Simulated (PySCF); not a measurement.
# Disulfane (H₂S₂): spin-spin couplings and electronic excitations at several levels of theory

Aim: compute the spin-spin couplings and electronic excitations of Disulfane (H₂S₂) (`SS`) at several levels, and see how far they spread and what each costs.

The runs use PySCF 2.14.0, with density-fitted response routines of our own; the level of theory stands in each step. All values are computed, except where a source is named. Atoms are numbered from 0 throughout.

**The experiment to reproduce.**

NIST CCCBDB Release 22 (SRD 101), experimental dipoles reports, for the gas: dipole moment 1.17 D.

The results are compared with them further down.

### 1 Starting geometry

4 atoms, charge 0, multiplicity 1; geometry from: MMFF94s. The atoms were then displaced at random by about 0.03 Å, so the start is not that level's minimum.

Bonds of the start (Å): S0–S1 1.99, S0–H2 1.37, S1–H3 1.38.

### 2 Relaxing the molecule at PBE0-D3(BJ)/def2-SVP

What the job is given:

```
{"job": {"xc": "PBE0", "basis": "def2-SVP", "d3": "d3bj", "grid": 1, "shake": 0.03, "kind": "geom"}, "charge": 0, "multiplicity": 1}
S     -0.863370     0.407740     0.462910
S      0.905700     0.483480    -0.446770
H     -1.570960    -0.497940    -0.286950
H      1.611920    -0.483720     0.240350
```

Started as:

```sh
$ OMP_NUM_THREADS=1 python probes_run.py task.json out
```

One launch serves the whole session: the jobs run in the order shown.

Standard output:

```text
step   0  E = -797.04608689  max force = 0.028573
step   1  E = -797.04702406  max force = 0.018211
step   2  E = -797.04889156  max force = 0.002508
step   3  E = -797.04898623  max force = 0.001106
step   4  E = -797.04898957  max force = 0.000334
optimisation converged
```

Wall time 2.4 s (1 thread of Arm Neoverse V2, shared host); peak memory 0.25 GiB.

Along the way:

| step | energy from step 0 (eV) | largest force component (eV/Å) |
| --- | --- | --- |
| 0 | 0.0000 | 1.4693 |
| 1 | -0.0255 | 0.9364 |
| 2 | -0.0763 | 0.1290 |
| 3 | -0.0789 | 0.0569 |
| 4 | -0.0790 | 0.0172 |

Distances of close pairs at the start and the end, largest changes first:

| bond | before (Å) | after (Å) | change (Å) |
| --- | --- | --- | --- |
| S0–S1 | 1.991 | 2.074 | +0.084 |
| S1–H3 | 1.381 | 1.355 | -0.025 |
| S0–H2 | 1.372 | 1.355 | -0.017 |

The final coordinates are the input of the step that follows.

| at the end point | value |
| --- | --- |
| point group (found at 0.08 Å tolerance) | C2 |
| rotational constants (GHz, main isotopes) | 144.7, 6.862, 6.859 |
| dipole moment (D) | 1.48 |

### 3 J couplings: B3LYP/cc-pVTZ

What the job is given:

```
{"job": {"kind": "j", "xc": "B3LYP", "basis": "cc-pVTZ"}, "charge": 0, "multiplicity": 1}
S     -0.777120     0.377323     0.699226
S      1.047844     0.383017    -0.286799
H     -1.567315     0.064984    -0.356779
H      1.379879    -0.915763    -0.086106
```

Method: B3LYP/cc-pVTZ indirect spin-spin coupling, non-relativistic, gas phase.

Standard output:

```text
coarse grid: 4488 points
cycle   1  E = -797.6444235807  dE =  6.617e-02  |g| = 1.493e-01  |ddm| = 3.142e+00
cycle   2  E = -797.6468595568  dE = -2.436e-03  |g| = 1.332e-01  |ddm| = 6.352e-01
cycle   3  E = -797.6525654024  dE = -5.706e-03  |g| = 2.310e-02  |ddm| = 2.700e-01
cycle   4  E = -797.6526850947  dE = -1.197e-04  |g| = 7.820e-03  |ddm| = 3.228e-02
cycle   5  E = -797.6527035175  dE = -1.842e-05  |g| = 9.646e-04  |ddm| = 9.590e-03
cycle   6  E = -797.6527037475  dE = -2.300e-07  |g| = 4.151e-04  |ddm| = 1.746e-03
final grid: 34240 points
cycle   7  E = -797.6568426137  dE = -4.329e-06  |g| = 1.035e-03  |ddm| = 1.700e-02
cycle   8  E = -797.6568426739  dE = -6.019e-08  |g| = 7.924e-04  |ddm| = 2.872e-03
cycle   9  E = -797.6568428237  dE = -1.497e-07  |g| = 1.355e-04  |ddm| = 1.506e-03
cycle  10  E = -797.6568428292  dE = -5.550e-09  |g| = 3.356e-05  |ddm| = 2.272e-04
cycle  11  E = -797.6568428295  dE = -3.050e-10  |g| = 9.722e-06  |ddm| = 5.232e-05
converged SCF energy = -797.6568428295

Indirect spin-spin couplings (Hz)
  i      j    bonds     total        FC       PSO       DSO        SD
  0 S    1 S    1     -3.597   -12.151     4.550     0.002     4.001
  0 S    2 H    1      7.956     5.759     2.543     0.067    -0.412
  0 S    3 H    2      2.706     2.278     0.668    -0.070    -0.170
  1 S    2 H    2      2.703     2.273     0.670    -0.070    -0.170
  1 S    3 H    1      7.972     5.773     2.544     0.067    -0.412
  2 H    3 H    3     -1.973    -1.457     0.742    -1.159    -0.098
```

It took 2.7 s on 1 thread of Arm Neoverse V2, shared host; peak memory 0.35 GiB.

The basis is not made for couplings: without tight functions at the nuclei these values are rough.

Couplings of 1 Hz or more, nine at most for each number of bonds, with means over like pairs (isotopes 1H, 33S):

| pair | bonds | J (Hz) | Fermi contact (Hz) | dihedral (°) |
| --- | --- | --- | --- | --- |
| S0–H2 | 1 | 8.0 | 5.8 | – |
| S0–S1 | 1 | -3.6 | -12.2 | – |
| S0–H3 | 2 | 2.7 | 2.3 | – |
| H2–H3 | 3 | -2.0 | -1.5 | -91 |

Quadrupole couplings from the field gradients of the same density:

| atom | isotope | eQq/h (MHz) | η |
| --- | --- | --- | --- |
| S1 | 33S | 47.5 | 0.70 |
| S0 | 33S | 47.5 | 0.70 |

### 4 Indirect couplings: B3LYP/6-31G*

What the job is given:

```
{"job": {"kind": "j", "xc": "B3LYP", "basis": "6-31G*"}, "charge": 0, "multiplicity": 1}
S     -0.777120     0.377323     0.699226
S      1.047844     0.383017    -0.286799
H     -1.567315     0.064984    -0.356779
H      1.379879    -0.915763    -0.086106
```

Level: B3LYP/6-31G* indirect spin-spin coupling, non-relativistic, gas phase.

Standard output:

```text
coarse grid: 4488 points
cycle   1  E = -797.6023287642  dE =  8.652e-02  |g| = 1.615e-01  |ddm| = 2.064e+00
cycle   2  E = -797.6072348950  dE = -4.906e-03  |g| = 1.300e-01  |ddm| = 5.578e-01
cycle   3  E = -797.6133094842  dE = -6.075e-03  |g| = 1.697e-02  |ddm| = 2.450e-01
cycle   4  E = -797.6133907325  dE = -8.125e-05  |g| = 4.962e-03  |ddm| = 2.804e-02
cycle   5  E = -797.6133983691  dE = -7.637e-06  |g| = 4.088e-04  |ddm| = 6.011e-03
final grid: 34240 points
cycle   6  E = -797.5656498262  dE = -6.502e-07  |g| = 4.320e-04  |ddm| = 2.856e-03
cycle   7  E = -797.5656498571  dE = -3.087e-08  |g| = 3.152e-04  |ddm| = 1.281e-03
cycle   8  E = -797.5656498895  dE = -3.244e-08  |g| = 4.742e-05  |ddm| = 5.400e-04
cycle   9  E = -797.5656498903  dE = -7.237e-10  |g| = 1.443e-05  |ddm| = 9.326e-05
converged SCF energy = -797.5656498903

Indirect spin-spin couplings (Hz)
  i      j    bonds     total        FC       PSO       DSO        SD
  0 S    1 S    1      0.216    -7.920     4.187     0.003     3.947
  0 S    2 H    1     18.547    16.909     1.543     0.086     0.010
  0 S    3 H    2      2.107     1.539     0.773    -0.066    -0.138
  1 S    2 H    2      2.105     1.536     0.775    -0.067    -0.138
  1 S    3 H    1     18.554    16.914     1.544     0.086     0.010
  2 H    3 H    3     -2.505    -1.653     0.304    -1.107    -0.049
```

Run time: 1.1 s. Hardware: 1 thread of Arm Neoverse V2, shared host; peak memory 0.35 GiB.

This basis has no tight s functions, so the Fermi-contact terms are rough.

In short: J(S0,H2) 18.6 Hz, J(H2,H3) -2.5 Hz, J(S0,H3) 2.1 Hz (means over like pairs).

### 5 Excited states and response: HF/def2-SVPD

What the job is given:

```
{"job": {"kind": "uv", "xc": "HF", "basis": "def2-SVPD", "ip": true}, "charge": 0, "multiplicity": 1}
S     -0.777120     0.377323     0.699226
S      1.047844     0.383017    -0.286799
H     -1.567315     0.064984    -0.356779
H      1.379879    -0.915763    -0.086106
```

Method: TDDFT HF/def2-SVPD, vertical, gas phase, core orbitals frozen in the response.

Standard output:

```text
final grid: 34240 points
cycle   1  E = -795.9527635608  dE = -1.689e-02  |g| = 2.353e-01  |ddm| = 1.954e+00
cycle   2  E = -795.9762577124  dE = -2.349e-02  |g| = 7.143e-02  |ddm| = 2.975e-01
cycle   3  E = -795.9783424260  dE = -2.085e-03  |g| = 2.130e-02  |ddm| = 1.079e-01
cycle   4  E = -795.9786714187  dE = -3.290e-04  |g| = 4.172e-03  |ddm| = 3.735e-02
cycle   5  E = -795.9786865318  dE = -1.511e-05  |g| = 1.018e-03  |ddm| = 9.844e-03
cycle   6  E = -795.9786874054  dE = -8.736e-07  |g| = 2.895e-04  |ddm| = 2.246e-03
cycle   7  E = -795.9786874788  dE = -7.341e-08  |g| = 9.223e-05  |ddm| = 8.149e-04
cycle   8  E = -795.9786874873  dE = -8.549e-09  |g| = 2.858e-05  |ddm| = 2.427e-04
cycle   9  E = -795.9786874887  dE = -1.311e-09  |g| = 7.616e-06  |ddm| = 1.144e-04
cycle  10  E = -795.9786874887  dE = -9.697e-11  |g| = 2.531e-06  |ddm| = 3.128e-05
converged SCF energy = -795.9786874887

Static polarisability (au): isotropic 42.799, principal 36.611 36.712 55.074

Singlet excitations
state   eV       nm        f      main configurations
  1   5.3073    233.6   0.00249   H-1->L 0.54, H-1->L+5 0.19, H-1->L+7 0.18
  2   5.3213    233.0   0.01216   H->L 0.54, H->L+5 0.19, H->L+7 0.17
  3   6.7368    184.0   0.01417   H->L+1 0.54, H->L+4 0.10, H-1->L+8 0.08
  4   6.7415    183.9   0.01768   H-1->L+1 0.51, H-1->L+4 0.11, H->L+8 0.09
  5   7.9742    155.5   0.00041   H-1->L+5 0.23, H->L+1 0.21, H-1->L+8 0.19
  6   8.0302    154.4   0.00200   H->L+8 0.23, H-1->L+1 0.22, H->L+5 0.18
  7   8.4653    146.5   0.46088   H-2->L 0.45, H->L+2 0.17, H-2->L+7 0.11
  8   8.8223    140.5   0.03607   H->L+3 0.32, H->L+4 0.15, H-1->L+8 0.12
  9   8.8654    139.9   0.04420   H-1->L+3 0.33, H->L+7 0.14, H-1->L+4 0.11
 10   8.8933    139.4   0.05200   H-1->L+4 0.45, H-1->L+3 0.20, H-1->L+1 0.09

Triplet excitations (Tamm-Dancoff, eV): 4.4087 4.4650 6.0255 6.0859
Vertical ionisation energy (delta-SCF) = 9.5579 eV
```

Run time: 0.95 s. Hardware: 1 thread of Arm Neoverse V2, shared host; peak memory 0.35 GiB.

Frontier orbitals and where they lie:

| orbital | eV | atoms |
| --- | --- | --- |
| HOMO−3 | -15.05 | S1 40 %, S0 40 %, H3 10 % |
| HOMO−2 | -13.10 | S0 47 %, S1 47 % |
| HOMO−1 | -10.53 | S1 45 %, S0 44 %, H3 5 % |
| HOMO | -10.50 | S0 45 %, S1 45 %, H2 5 % |
| LUMO | 1.45 | S1 47 %, S0 47 % |
| LUMO+1 | 2.11 | S1 42 %, S0 42 %, H3 8 % |
| LUMO+2 | 2.93 | S1 45 %, S0 45 %, H3 5 % |

With each of the 10 states as a Gaussian band of 0.4 eV half-width at 1/e, the curve within the window shown has maxima at 233 nm (ε 590), 184 nm (ε 1,300), 146 nm (ε 21,000) L/(mol cm). Beyond the last state computed it falls off for lack of states. The curve at chosen wavelengths:

(nm, ε (L/mol/cm)): (135, 3411), (140, 12217), (145, 20673), (150, 15492), (155, 5146), (161, 573), (166, 100), (171, 247), (176, 706), (181, 1186), (186, 1252), (191, 890), (196, 454), (202, 147), (207, 74), (212, 110), (217, 222), (222, 377), (227, 519), (232, 590), (237, 567), (243, 446), (248, 317), (253, 201), (258, 116), (263, 62)

Further results of this job:

| property | computed | measured |
| --- | --- | --- |
| dipole moment (D) | 1.30 | 1.17 |
| polarisability (Å³) | 6.34 | – |
| HOMO–LUMO gap (eV) | 11.96 | – |
| −ε(HOMO) (eV) | 10.50 | – |

Measured: gas; NIST CCCBDB Release 22 (SRD 101), experimental dipoles.

### 6 Excited states and response: LDA/def2-SVPD

What the job is given:

```
{"job": {"kind": "uv", "xc": "LDA", "basis": "def2-SVPD", "ip": true}, "charge": 0, "multiplicity": 1}
S     -0.777120     0.377323     0.699226
S      1.047844     0.383017    -0.286799
H     -1.567315     0.064984    -0.356779
H      1.379879    -0.915763    -0.086106
```

Method: TDDFT LDA/def2-SVPD, vertical, gas phase, core orbitals frozen in the response.

Standard output:

```text
coarse grid: 4488 points
cycle   1  E = -794.5019778888  dE =  7.571e-02  |g| = 1.496e-01  |ddm| = 2.022e+00
cycle   2  E = -794.4975073314  dE =  4.471e-03  |g| = 1.955e-01  |ddm| = 5.545e-01
cycle   3  E = -794.5107923624  dE = -1.329e-02  |g| = 2.495e-02  |ddm| = 3.048e-01
cycle   4  E = -794.5109462595  dE = -1.539e-04  |g| = 1.217e-02  |ddm| = 4.938e-02
cycle   5  E = -794.5109972907  dE = -5.103e-05  |g| = 5.276e-04  |ddm| = 1.768e-02
cycle   6  E = -794.5109973695  dE = -7.876e-08  |g| = 2.152e-04  |ddm| = 9.091e-04
final grid: 34240 points
cycle   7  E = -794.5888393179  dE = -1.843e-06  |g| = 7.185e-04  |ddm| = 9.248e-03
cycle   8  E = -794.5888392710  dE =  4.698e-08  |g| = 7.442e-04  |ddm| = 2.120e-03
cycle   9  E = -794.5888394340  dE = -1.630e-07  |g| = 1.471e-04  |ddm| = 1.235e-03
cycle  10  E = -794.5888394412  dE = -7.211e-09  |g| = 3.243e-05  |ddm| = 2.116e-04
cycle  11  E = -794.5888394415  dE = -2.997e-10  |g| = 1.425e-05  |ddm| = 5.817e-05
converged SCF energy = -794.5888394415

Static polarisability (au): isotropic 45.932, principal 39.696 39.840 58.261

Singlet excitations
state   eV       nm        f      main configurations
  1   4.3358    286.0   0.00458   H->L 0.99
  2   4.3667    283.9   0.00931   H-1->L 0.99
  3   5.5502    223.4   0.00550   H-1->L+1 0.99
  4   5.5602    223.0   0.01452   H->L+1 0.99
  5   6.1921    200.2   0.00962   H->L+2 0.98
  6   6.2103    199.6   0.01890   H-1->L+2 0.96
  7   7.4516    166.4   0.16475   H-2->L 0.71, H->L+3 0.11
  8   7.6176    162.8   0.00435   H->L+3 0.78, H->L+4 0.10
  9   7.6233    162.6   0.00183   H-1->L+3 0.96
 10   7.6865    161.3   0.00378   H-1->L+4 0.95

Triplet excitations (Tamm-Dancoff, eV): 3.7716 3.7780 5.3046 5.3138
Vertical ionisation energy (delta-SCF) = 10.1602 eV
Vertical electron affinity (delta-SCF) = -0.0938 eV
```

Wall time 3.3 s (1 thread of Arm Neoverse V2, shared host); peak memory 0.35 GiB.

This run: HOMO -6.49 eV, LUMO -2.47 eV; lowest singlet 4.34 eV.

### 7 TDDFT and polarisability: PBE/def2-SVPD

What the job is given:

```
{"job": {"kind": "uv", "xc": "PBE", "basis": "def2-SVPD", "ip": true}, "charge": 0, "multiplicity": 1}
S     -0.777120     0.377323     0.699226
S      1.047844     0.383017    -0.286799
H     -1.567315     0.064984    -0.356779
H      1.379879    -0.915763    -0.086106
```

Level: TDDFT PBE/def2-SVPD, vertical, gas phase, core orbitals frozen in the response.

Standard output:

```text
coarse grid: 4488 points
cycle   1  E = -796.8982866625  dE =  7.323e-02  |g| = 1.290e-01  |ddm| = 2.065e+00
cycle   2  E = -796.8959380451  dE =  2.349e-03  |g| = 1.604e-01  |ddm| = 4.773e-01
cycle   3  E = -796.9049558817  dE = -9.018e-03  |g| = 2.261e-02  |ddm| = 2.552e-01
cycle   4  E = -796.9050884561  dE = -1.326e-04  |g| = 1.059e-02  |ddm| = 4.354e-02
cycle   5  E = -796.9051274738  dE = -3.902e-05  |g| = 5.259e-04  |ddm| = 1.526e-02
cycle   6  E = -796.9051275630  dE = -8.919e-08  |g| = 1.570e-04  |ddm| = 8.619e-04
final grid: 34240 points
cycle   7  E = -796.9956492521  dE = -8.279e-06  |g| = 4.831e-03  |ddm| = 3.875e-02
cycle   8  E = -796.9956451885  dE =  4.064e-06  |g| = 5.828e-03  |ddm| = 1.628e-02
cycle   9  E = -796.9956559042  dE = -1.072e-05  |g| = 8.156e-04  |ddm| = 9.086e-03
cycle  10  E = -796.9956561441  dE = -2.399e-07  |g| = 5.840e-05  |ddm| = 1.073e-03
cycle  11  E = -796.9956561453  dE = -1.200e-09  |g| = 1.461e-05  |ddm| = 1.042e-04
cycle  12  E = -796.9956561454  dE = -7.708e-11  |g| = 2.176e-06  |ddm| = 2.206e-05
converged SCF energy = -796.9956561454

Static polarisability (au): isotropic 45.575, principal 39.331 39.453 57.941

Singlet excitations
state   eV       nm        f      main configurations
  1   4.3936    282.2   0.00465   H->L 0.99
  2   4.4252    280.2   0.00979   H-1->L 0.99
  3   5.5803    222.2   0.00524   H-1->L+1 0.99
  4   5.5914    221.7   0.01474   H->L+1 0.99
  5   6.1880    200.4   0.00947   H->L+2 0.98
  6   6.2076    199.7   0.01850   H-1->L+2 0.96
  7   7.4317    166.8   0.10706   H-2->L 0.45, H->L+3 0.42
  8   7.5152    165.0   0.00240   H-1->L+3 0.97
  9   7.5356    164.5   0.03938   H->L+3 0.42, H->L+4 0.20, H-1->L+5 0.19
 10   7.5819    163.5   0.00374   H-1->L+4 0.95

Triplet excitations (Tamm-Dancoff, eV): 3.7454 3.7557 5.2749 5.2882
Vertical ionisation energy (delta-SCF) = 9.9940 eV
Vertical electron affinity (delta-SCF) = -0.1949 eV
```

Wall time 5.1 s (1 thread of Arm Neoverse V2, shared host); peak memory 0.35 GiB.

Key values: HOMO -6.41 eV, LUMO -2.31 eV; lowest singlet 4.39 eV.

### 8 TDDFT and polarisability: B3LYP/def2-SVPD

What the job is given:

```
{"job": {"kind": "uv", "xc": "B3LYP", "basis": "def2-SVPD", "ip": true}, "charge": 0, "multiplicity": 1}
S     -0.777120     0.377323     0.699226
S      1.047844     0.383017    -0.286799
H     -1.567315     0.064984    -0.356779
H      1.379879    -0.915763    -0.086106
```

With the program's defaults for keys left out, this is: TDDFT B3LYP/def2-SVPD, vertical, gas phase, core orbitals frozen in the response.

Standard output:

```text
coarse grid: 4488 points
cycle   1  E = -797.3004321236  dE =  5.532e-02  |g| = 1.272e-01  |ddm| = 2.000e+00
cycle   2  E = -797.3026609915  dE = -2.229e-03  |g| = 1.141e-01  |ddm| = 3.875e-01
cycle   3  E = -797.3072076986  dE = -4.547e-03  |g| = 1.589e-02  |ddm| = 1.838e-01
cycle   4  E = -797.3072755774  dE = -6.788e-05  |g| = 6.328e-03  |ddm| = 2.813e-02
cycle   5  E = -797.3072889269  dE = -1.335e-05  |g| = 6.822e-04  |ddm| = 8.278e-03
cycle   6  E = -797.3072890656  dE = -1.387e-07  |g| = 2.510e-04  |ddm| = 1.172e-03
final grid: 34240 points
cycle   7  E = -797.3760192798  dE = -1.892e-06  |g| = 4.735e-04  |ddm| = 1.228e-02
cycle   8  E = -797.3760193039  dE = -2.409e-08  |g| = 3.624e-04  |ddm| = 1.233e-03
cycle   9  E = -797.3760193422  dE = -3.827e-08  |g| = 6.617e-05  |ddm| = 6.245e-04
cycle  10  E = -797.3760193436  dE = -1.382e-09  |g| = 2.126e-05  |ddm| = 1.083e-04
cycle  11  E = -797.3760193437  dE = -1.372e-10  |g| = 7.066e-06  |ddm| = 3.325e-05
converged SCF energy = -797.3760193437

Static polarisability (au): isotropic 44.816, principal 38.572 38.686 57.190

Singlet excitations
state   eV       nm        f      main configurations
  1   4.5638    271.7   0.00412   H-1->L 0.97
  2   4.5919    270.0   0.00976   H->L 0.97
  3   5.8446    212.1   0.00858   H->L+1 0.95
  4   5.8543    211.8   0.01361   H-1->L+1 0.93
  5   6.5303    189.9   0.00561   H-1->L+2 0.93
  6   6.5433    189.5   0.01545   H->L+2 0.89
  7   7.6904    161.2   0.24217   H-2->L 0.71, H->L+5 0.14
  8   7.8285    158.4   0.00410   H-1->L+3 0.81, H->L+6 0.09
  9   7.8328    158.3   0.00854   H->L+3 0.87, H-1->L+6 0.10
 10   7.8852    157.2   0.08490   H-1->L+4 0.74, H->L+5 0.12

Triplet excitations (Tamm-Dancoff, eV): 3.9092 3.9243 5.4963 5.5064
Vertical ionisation energy (delta-SCF) = 10.0148 eV
Vertical electron affinity (delta-SCF) = -0.2801 eV
```

Wall time 4.5 s (1 thread of Arm Neoverse V2, shared host); peak memory 0.35 GiB.

This run: HOMO -7.40 eV, LUMO -1.59 eV; lowest singlet 4.56 eV.

### 9 Excited states and response: PBE0/def2-SVPD

What the job is given:

```
{"job": {"kind": "uv", "xc": "PBE0", "basis": "def2-SVPD", "ip": true}, "charge": 0, "multiplicity": 1}
S     -0.777120     0.377323     0.699226
S      1.047844     0.383017    -0.286799
H     -1.567315     0.064984    -0.356779
H      1.379879    -0.915763    -0.086106
```

With the program's defaults for keys left out, this is: TDDFT PBE0/def2-SVPD, vertical, gas phase, core orbitals frozen in the response.

Standard output:

```text
coarse grid: 4488 points
cycle   1  E = -796.9849966648  dE =  4.821e-02  |g| = 1.265e-01  |ddm| = 2.030e+00
cycle   2  E = -796.9882310066  dE = -3.234e-03  |g| = 1.004e-01  |ddm| = 3.409e-01
cycle   3  E = -796.9917759238  dE = -3.545e-03  |g| = 1.462e-02  |ddm| = 1.610e-01
cycle   4  E = -796.9918360627  dE = -6.014e-05  |g| = 5.420e-03  |ddm| = 2.593e-02
cycle   5  E = -796.9918457765  dE = -9.714e-06  |g| = 6.954e-04  |ddm| = 7.329e-03
final grid: 34240 points
cycle   6  E = -797.0609204042  dE = -7.937e-06  |g| = 2.858e-03  |ddm| = 2.897e-02
cycle   7  E = -797.0609210846  dE = -6.804e-07  |g| = 2.331e-03  |ddm| = 8.046e-03
cycle   8  E = -797.0609227223  dE = -1.638e-06  |g| = 3.131e-04  |ddm| = 3.779e-03
cycle   9  E = -797.0609227557  dE = -3.332e-08  |g| = 1.847e-05  |ddm| = 3.999e-04
cycle  10  E = -797.0609227557  dE = -8.231e-11  |g| = 1.267e-05  |ddm| = 4.588e-05
converged SCF energy = -797.0609227557

Static polarisability (au): isotropic 44.211, principal 38.086 38.199 56.348

Singlet excitations
state   eV       nm        f      main configurations
  1   4.6615    266.0   0.00368   H-1->L 0.98
  2   4.6903    264.3   0.00981   H->L 0.97
  3   6.0552    204.8   0.00939   H->L+1 0.94
  4   6.0659    204.4   0.01391   H-1->L+1 0.92
  5   6.7607    183.4   0.00484   H-1->L+2 0.93
  6   6.7733    183.0   0.01422   H->L+2 0.88
  7   7.8619    157.7   0.25741   H-2->L 0.76, H->L+5 0.09
  8   8.0758    153.5   0.00817   H-1->L+3 0.80, H->L+6 0.12
  9   8.0772    153.5   0.01076   H->L+3 0.79, H-1->L+6 0.13
 10   8.1404    152.3   0.07228   H-1->L+4 0.81, H->L+5 0.15

Triplet excitations (Tamm-Dancoff, eV): 3.9432 3.9630 5.6516 5.6659
Vertical ionisation energy (delta-SCF) = 10.0509 eV
Vertical electron affinity (delta-SCF) = -0.3258 eV
```

It took 4.5 s on 1 thread of Arm Neoverse V2, shared host; peak memory 0.35 GiB.

This run: HOMO -7.66 eV, LUMO -1.36 eV; lowest singlet 4.66 eV.

### 10 Ultraviolet spectrum: BHandHLYP/def2-SVPD

What the job is given:

```
{"job": {"kind": "uv", "xc": "BHandHLYP", "basis": "def2-SVPD", "ip": true}, "charge": 0, "multiplicity": 1}
S     -0.777120     0.377323     0.699226
S      1.047844     0.383017    -0.286799
H     -1.567315     0.064984    -0.356779
H      1.379879    -0.915763    -0.086106
```

Level: TDDFT BHandHLYP/def2-SVPD, vertical, gas phase, core orbitals frozen in the response.

Standard output:

```text
coarse grid: 4488 points
cycle   1  E = -797.2782116301  dE =  2.826e-02  |g| = 1.567e-01  |ddm| = 1.965e+00
cycle   2  E = -797.2871684648  dE = -8.957e-03  |g| = 7.769e-02  |ddm| = 3.034e-01
cycle   3  E = -797.2892433184  dE = -2.075e-03  |g| = 1.265e-02  |ddm| = 1.184e-01
cycle   4  E = -797.2893099032  dE = -6.658e-05  |g| = 4.069e-03  |ddm| = 2.280e-02
cycle   5  E = -797.2893160415  dE = -6.138e-06  |g| = 1.003e-03  |ddm| = 5.654e-03
final grid: 34240 points
cycle   6  E = -797.3325507628  dE = -9.209e-07  |g| = 8.437e-04  |ddm| = 5.851e-03
cycle   7  E = -797.3325508677  dE = -1.049e-07  |g| = 6.226e-04  |ddm| = 2.056e-03
cycle   8  E = -797.3325509906  dE = -1.230e-07  |g| = 3.084e-05  |ddm| = 8.242e-04
cycle   9  E = -797.3325509912  dE = -5.706e-10  |g| = 1.375e-05  |ddm| = 8.532e-05
converged SCF energy = -797.3325509912

Static polarisability (au): isotropic 43.609, principal 37.430 37.537 55.859

Singlet excitations
state   eV       nm        f      main configurations
  1   4.8542    255.4   0.00325   H-1->L 0.91
  2   4.8777    254.2   0.01013   H->L 0.91
  3   6.2366    198.8   0.01133   H->L+1 0.82, H-1->L+2 0.11
  4   6.2455    198.5   0.01397   H-1->L+1 0.79, H->L+2 0.13
  5   7.1562    173.3   0.00238   H-1->L+2 0.78, H->L+1 0.13
  6   7.1743    172.8   0.00917   H->L+2 0.72, H-1->L+1 0.16
  7   8.0522    154.0   0.32743   H-2->L 0.71, H->L+5 0.09
  8   8.3179    149.1   0.01829   H->L+3 0.68, H-1->L+6 0.20
  9   8.3322    148.8   0.02341   H-1->L+3 0.69, H->L+6 0.20
 10   8.3672    148.2   0.06644   H-1->L+4 0.74, H->L+5 0.18

Triplet excitations (Tamm-Dancoff, eV): 4.1290 4.1560 5.7797 5.7957
Vertical ionisation energy (delta-SCF) = 10.0903 eV
```

It took 4.8 s on 1 thread of Arm Neoverse V2, shared host; peak memory 0.35 GiB.

In short: HOMO -8.74 eV, LUMO -0.42 eV; lowest singlet 4.85 eV.

[end of part 1 of 2]
